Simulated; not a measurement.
# CH₃+ (singlet): one geometry, many settings

Aim: run CH₃+ (singlet) at one geometry under a spread of methods and options, and see what each costs and gives.

Method: the settings change from run to run; program: unnamed code, Gaussian basis.

15 further runs of the same task are left out: 7 that didn't finish, 8 set aside as unsound or not needed.

## Step 1: What is computed

The geometry is a PBE0/def2-TZVP stationary point (not a proven minimum).

4 atoms, charge 1, spin multiplicity 1.

Atoms are counted from 1 here; the program's logs count them from 0.

Bond lengths: C1–H2 1.093 Å, C1–H3 1.093 Å, C1–H4 1.093 Å. Angles: H2–C1–H3 120.0°, H2–C1–H4 120.0°, H3–C1–H4 120.0°.

As a file:

```xyz
4

C     0.0000    0.0000    0.0000
H     1.0932    0.0139   -0.0002
H    -0.5586    0.9397   -0.0028
H    -0.5345   -0.9536    0.0030
```

## Step 2: BCCD on UHF/def2-SVP

File in.yaml:

```yaml
crystal:
  periodic: [false, false, false]
  atoms:
    - {symbol: C, position_ang: [0.000000, 0.000000, 0.000000]}
    - {symbol: H, position_ang: [1.093152, 0.013897, -0.000233]}
    - {symbol: H, position_ang: [-0.558612, 0.939744, -0.002802]}
    - {symbol: H, position_ang: [-0.534540, -0.953642, 0.003036]}
basis:
  gaussian: {orbitals: def2-SVP}
total_charge: 1
magnetization: {spin_polarized: true, initial_magnetization: 0}
correlation: {method: bccd, electrons: all}
```

On the command line:

```
$ dft run in.yaml --threads 1 --pin off --events-out ev --progress --plain --max-ram 2393MiB
```

Standard output:

```text
Functional definition: HF
  name "HF"
  cite "Fock, Z. Phys. 61, 126 (1930) doi:10.1007/BF01340294"
  parent pbe
  exchange = exact_x
  correlation = 0
306 factors; integrals over basis functions are off by at most 1.3e-3 eV
mean field evaluation 1: about -1066.3239 eV, gradient 8.7e0 eV
mean field evaluation 2: about -1066.3224 eV, gradient 8.7e0 eV
mean field evaluation 4: about -1066.7394 eV, gradient 3.9e-1 eV
mean field evaluation 8: about -1066.7405 eV, gradient 4.2e-5 eV
mean field evaluation 16: about -1066.7405 eV, gradient 3.5e-3 eV
mean field -1066.74051524 eV, -39.2019908723 hartree, gradient 9.8e-7 eV, S^2 0.000000; 1 other end points of the search recorded, 0 dependent functions left out
reference -1066.74051524 eV, -39.2019908723 hartree; 4, 4 occupied and 25, 25 virtual orbitals, 306 factors
second order -2.99007888 eV of doubles, -0.00000000 eV of singles
cycle   1  -3.46096014 eV  change   -4.7e-1 eV  update   3.8e-2
cycle   2  -3.60408839 eV  change   -1.4e-1 eV  update   1.2e-2
cycle   3  -3.60936043 eV  change   -5.3e-3 eV  update   2.0e-3
cycle   4  -3.60935779 eV  change    2.6e-6 eV  update   2.9e-4
cycle   5  -3.60935932 eV  change   -1.5e-6 eV  update   7.5e-5
cycle   6  -3.60936265 eV  change   -3.3e-6 eV  update   2.0e-5
cycle   7  -3.60936754 eV  change   -4.9e-6 eV  update   5.6e-6
Total energy: -1070.34988278 eV, -39.3346326830 hartree
```

Wall time 0.54 s (1 thread of Intel Xeon Platinum 8375C at 2.90GHz, shared host).

From the report: ⟨S²⟩ of the determinant 0.000 (pure singlet: 0.00); correlation -3.6094 eV; largest double amplitude 0.06.

## Step 3: BCCD(T) on RHF/6-31++G**

in.yaml: that of step 2 with these lines changed.

```diff
@@ -8,5 +8,5 @@
 basis:
-  gaussian: {orbitals: def2-SVP}
+  gaussian: {orbitals: "6-31++G**"}
 total_charge: 1
-magnetization: {spin_polarized: true, initial_magnetization: 0}
-correlation: {method: bccd, electrons: all}
+magnetization: {spin_polarized: false}
+correlation: {method: bccd_t, electrons: all}
```

Launched as before.

Standard output:

```text
Functional definition: HF
  name "HF"
  cite "Fock, Z. Phys. 61, 126 (1930) doi:10.1007/BF01340294"
  parent pbe
  exchange = exact_x
  correlation = 0
344 factors; integrals over basis functions are off by at most 9.6e-4 eV
mean field evaluation 1: about -1067.0549 eV, gradient 1.6e1 eV
mean field evaluation 2: about -1067.0550 eV, gradient 1.6e1 eV
mean field evaluation 4: about -1067.6822 eV, gradient 6.6e-1 eV
mean field evaluation 8: about -1067.6839 eV, gradient 1.6e-5 eV
mean field evaluation 16: about -1067.6839 eV, gradient 1.6e-6 eV
mean field -1067.68389633 eV, -39.2366594880 hartree, gradient 1.6e-6 eV, S^2 0.000000; 0 other end points of the search recorded, 0 dependent functions left out
reference -1067.68389633 eV, -39.2366594880 hartree; 4, 4 occupied and 33, 33 virtual orbitals, 344 factors
second order -3.13849246 eV of doubles, -0.00000000 eV of singles
cycle   1  -3.58745702 eV  change   -4.5e-1 eV  update   3.7e-2
cycle   2  -3.72255050 eV  change   -1.4e-1 eV  update   1.2e-2
cycle   3  -3.72638657 eV  change   -3.8e-3 eV  update   1.8e-3
cycle   4  -3.72614308 eV  change    2.4e-4 eV  update   3.5e-4
cycle   5  -3.72616547 eV  change   -2.2e-5 eV  update   1.0e-4
cycle   6  -3.72617970 eV  change   -1.4e-5 eV  update   3.0e-5
cycle   7  -3.72618388 eV  change   -4.2e-6 eV  update   7.9e-6
perturbative correction -0.05602112 eV, -0.0020587384 hartree
Total energy: -1071.46610134 eV, -39.3756529583 hartree
```

It took 0.42 s on 1 thread of Intel Xeon Platinum 8375C at 2.90GHz, shared host.

From the report: correlation -3.7822 eV; largest double amplitude 0.05.

## Step 4: MRCISD+Q(relaxed)(6,4)/cc-pVDZ

in.yaml: that of step 3 with these lines changed.

```diff
@@ -8,5 +8,4 @@
 basis:
-  gaussian: {orbitals: "6-31++G**"}
+  gaussian: {orbitals: cc-pVDZ}
 total_charge: 1
-magnetization: {spin_polarized: false}
-correlation: {method: bccd_t, electrons: all}
+correlation: {method: fic_mrcisd_q_relaxed, electrons: valence, active_space: {window: {electrons: 6, orbitals: 4}, states: [{multiplicity: 1, weights: [0.5, 1]}, {multiplicity: 3, weights: [1]}], root: 1}}
```

Same command.

Standard output:

```text
Functional definition: HF
  name "HF"
  cite "Fock, Z. Phys. 61, 126 (1930) doi:10.1007/BF01340294"
  parent pbe
  exchange = exact_x
  correlation = 0
512 factors; integrals over basis functions are off by at most 2.0e-7 eV
mean field evaluation 1: about -1067.2359 eV, gradient 1.2e1 eV
mean field evaluation 2: about -1067.2349 eV, gradient 1.2e1 eV
mean field evaluation 4: about -1067.6572 eV, gradient 5.9e-1 eV
mean field evaluation 8: about -1067.6584 eV, gradient 4.3e-7 eV
mean field -1067.65841247 eV, -39.2357229735 hartree, gradient 8.9e-7 eV, S^2 0.000000; 0 other end points of the search recorded, 0 dependent functions left out
reference -1067.65841247 eV, -39.2357229735 hartree; 4, 4 occupied and 25, 25 virtual orbitals, 512 factors
state -1067.61956844 eV, -39.2342954817 hartree
state -1061.36093178 eV, -39.0042948266 hartree
contracted CI cycle   1: correlation 0.00000000 eV, 0.0000000000 hartree, residual 1.64e1 eV
contracted CI cycle   2: correlation -3.37255593 eV, -0.1239391445 hartree, residual 2.76e0 eV
contracted CI cycle   3: correlation -3.47754283 eV, -0.1277973418 hartree, residual 7.26e-1 eV
contracted CI cycle   4: correlation -3.48515506 eV, -0.1280770862 hartree, residual 2.61e-1 eV
contracted CI cycle   5: correlation -3.48617456 eV, -0.1281145522 hartree, residual 7.99e-2 eV
contracted CI cycle   6: correlation -3.48625470 eV, -0.1281174972 hartree, residual 1.60e-2 eV
contracted CI cycle   7: correlation -3.48625826 eV, -0.1281176281 hartree, residual 3.67e-3 eV
contracted CI cycle   8: correlation -3.48625846 eV, -0.1281176355 hartree, residual 1.01e-3 eV
state -1067.61956844 eV, -39.2342954817 hartree; corrected -1071.29082772 eV, -39.3692117717 hartree
contracted CI cycle   1: correlation 0.00000000 eV, 0.0000000000 hartree, residual 1.60e1 eV
contracted CI cycle   2: correlation -3.42821631 eV, -0.1259846256 hartree, residual 2.79e0 eV
contracted CI cycle   3: correlation -3.54603425 eV, -0.1303143552 hartree, residual 8.00e-1 eV
contracted CI cycle   4: correlation -3.55600959 eV, -0.1306809421 hartree, residual 2.40e-1 eV
contracted CI cycle   5: correlation -3.55707588 eV, -0.1307201276 hartree, residual 6.52e-2 eV
contracted CI cycle   6: correlation -3.55713778 eV, -0.1307224023 hartree, residual 1.29e-2 eV
contracted CI cycle   7: correlation -3.55714035 eV, -0.1307224967 hartree, residual 2.95e-3 eV
contracted CI cycle   8: correlation -3.55714048 eV, -0.1307225015 hartree, residual 5.97e-4 eV
state -1061.36093178 eV, -39.0042948266 hartree; corrected -1065.13172374 eV, -39.1428688753 hartree
state -1062.58706565 eV, -39.0493544154 hartree
contracted CI cycle   1: correlation 0.00000000 eV, 0.0000000000 hartree, residual 1.56e1 eV
contracted CI cycle   2: correlation -3.24627779 eV, -0.1192985083 hartree, residual 2.42e0 eV
contracted CI cycle   3: correlation -3.34584039 eV, -0.1229573665 hartree, residual 6.47e-1 eV
contracted CI cycle   4: correlation -3.35260869 eV, -0.1232060970 hartree, residual 1.56e-1 eV
contracted CI cycle   5: correlation -3.35309534 eV, -0.1232239810 hartree, residual 4.41e-2 eV
contracted CI cycle   6: correlation -3.35313144 eV, -0.1232253076 hartree, residual 1.20e-2 eV
contracted CI cycle   7: correlation -3.35313457 eV, -0.1232254225 hartree, residual 3.46e-3 eV
contracted CI cycle   8: correlation -3.35313479 eV, -0.1232254306 hartree, residual 8.29e-4 eV
state -1062.58706565 eV, -39.0493544154 hartree; corrected -1066.12633696 eV, -39.1794202369 hartree
Total energy: -1065.13172374 eV, -39.1428688753 hartree
```

It took 0.69 s on 1 thread of Intel Xeon Platinum 8375C at 2.90GHz, shared host.

From the report: 10 determinants; active occupations (of the averaged states) 2.00, 2.00, 1.20, 0.80.

## Step 5: NEVPT4(SD)(6,6)/cc-pVDZ

File in.yaml:

```yaml
crystal:
  periodic: [false, false, false]
  atoms:
    - {symbol: C, position_ang: [0.000000, 0.000000, 0.000000]}
    - {symbol: H, position_ang: [1.093152, 0.013897, -0.000233]}
    - {symbol: H, position_ang: [-0.558612, 0.939744, -0.002802]}
    - {symbol: H, position_ang: [-0.534540, -0.953642, 0.003036]}
basis:
  gaussian: {orbitals: cc-pVDZ, point_charges: [{charge: 1.00, position_ang: [4.875, 0.875, 0.858]}]}
total_charge: 1
correlation: {method: fic_nevpt4_sd, electrons: valence, active_space: {window: {electrons: 6, orbitals: 6}}}
```

Launched as before.

Standard output:

```text
Functional definition: HF
  name "HF"
  cite "Fock, Z. Phys. 61, 126 (1930) doi:10.1007/BF01340294"
  parent pbe
  exchange = exact_x
  correlation = 0
259 factors; integrals over basis functions are off by at most 1.3e-3 eV
mean field evaluation 1: about -1064.3632 eV, gradient 1.2e1 eV
mean field evaluation 2: about -1064.3622 eV, gradient 1.2e1 eV
mean field evaluation 4: about -1064.7833 eV, gradient 5.8e-1 eV
mean field evaluation 8: about -1064.7846 eV, gradient 4.4e-7 eV
mean field -1064.78459656 eV, -39.1301121865 hartree, gradient 9.0e-7 eV, S^2 0.000000; 0 other end points of the search recorded, 0 dependent functions left out
reference -1064.78459656 eV, -39.1301121865 hartree; 4, 4 occupied and 25, 25 virtual orbitals, 259 factors
state -1066.31984762 eV, -39.1865316224 hartree
state -1066.31984762 eV, -39.1865316224 hartree; corrected -1068.26198493 eV, -39.2579038521 hartree
Total energy: -1068.26198493 eV, -39.2579038521 hartree
```

Wall time 0.84 s (1 thread of Intel Xeon Platinum 8375C at 2.90GHz, shared host).

From the report: 400 determinants; active occupations 1.99, 1.98, 1.98, 0.02, 0.02, 0.02.

## Step 6: CISD/def2-SVPD

File in.yaml:

```yaml
crystal:
  periodic: [false, false, false]
  atoms:
    - {symbol: C, position_ang: [0.000000, 0.000000, 0.000000]}
    - {symbol: H, position_ang: [1.093152, 0.013897, -0.000233]}
    - {symbol: H, position_ang: [-0.558612, 0.939744, -0.002802]}
    - {symbol: H, position_ang: [-0.534540, -0.953642, 0.003036]}
basis:
  gaussian: {orbitals: def2-SVPD}
total_charge: 1
correlation: {active_space: {ras: {orbitals: [3, 0, 40], electrons: 6, max_holes: 2, max_particles: 2}, fixed_orbitals: true}}
output: {forces: true}
```

The command is unchanged.

Standard output:

```text
Functional definition: HF
  name "HF"
  cite "Fock, Z. Phys. 61, 126 (1930) doi:10.1007/BF01340294"
  parent pbe
  exchange = exact_x
  correlation = 0
439 factors; integrals over basis functions are off by at most 1.2e-3 eV
mean field evaluation 1: about -1066.3111 eV, gradient 1.3e1 eV
mean field evaluation 2: about -1066.3100 eV, gradient 1.3e1 eV
mean field evaluation 4: about -1066.7505 eV, gradient 6.1e-1 eV
mean field evaluation 8: about -1066.7519 eV, gradient 2.0e-5 eV
mean field -1066.75194072 eV, -39.2024107510 hartree, gradient 2.0e-6 eV, S^2 0.000000; 0 other end points of the search recorded, 0 dependent functions left out
reference -1066.75194072 eV, -39.2024107510 hartree; 4, 4 occupied and 40, 40 virtual orbitals, 439 factors
state -1070.28772685 eV, -39.3323484945 hartree
the calculation of the forces begins
Total energy: -1070.28772685 eV, -39.3323484945 hartree
Atom 0 at     0.000000     0.000000     0.000000 Å, force    -0.000002    -0.000000     0.000000 eV/Å
Atom 1 at     1.093152     0.013897    -0.000233 Å, force     0.179375     0.002280    -0.000038 eV/Å
Atom 2 at    -0.558612     0.939744    -0.002802 Å, force    -0.091661     0.154200    -0.000460 eV/Å
Atom 3 at    -0.534540    -0.953642     0.003036 Å, force    -0.087712    -0.156480     0.000498 eV/Å
Dipole moment:    -0.000000    -0.000000     0.000000 e Å
```

It took 2 s on 1 thread of Intel Xeon Platinum 8375C at 2.90GHz, shared host.

From the report: 5,619 determinants.

[end of part 1 of 2]
